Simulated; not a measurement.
With DFT-HSE06 with PAW potentials, MgS in the rock salt structure (Fm-3m) relaxes to a = 5.194 Å. Mg has 6 nearest neighbours from 2.60 Å (octahedral); S has 6 nearest neighbours from 2.60 Å (octahedral).

It is gapped at this level: 3.82 eV (indirect). The valence maximum lies at Γ and the conduction minimum at X (3 equivalent valleys).

An equation-of-state fit gives a bulk modulus of 80.1 GPa. Bader charges are Mg +1.70, S -1.70 e.

Measured, for comparison: a (Å) 5.188 [static lattice; 0 K; as given in Tamar Goldzak, Xiao Wang, Hong-Zhou Ye et al., The Journal of Chemical Physics (2022), arXiv:2208.04865] against 5.194; B₀ (GPa) 81.0 [static lattice; 0 K; as given in Tamar Goldzak, Xiao Wang, Hong-Zhou Ye et al., The Journal of Chemical Physics (2022), arXiv:2208.04865] against 80.1. The calculation is for a static lattice.

The HSE06 relaxation kept the symmetry of its start. That start came from a PBEsol relaxation of a tenorite-type cell, which turned into rock salt as its volume fell by 30 %. The hybrid was solved on a coarse mesh, the path and, where they were found, the r²SCAN edge points; its band edges are the extreme levels among these.

Potentials: the later of the program's two PAW sets.
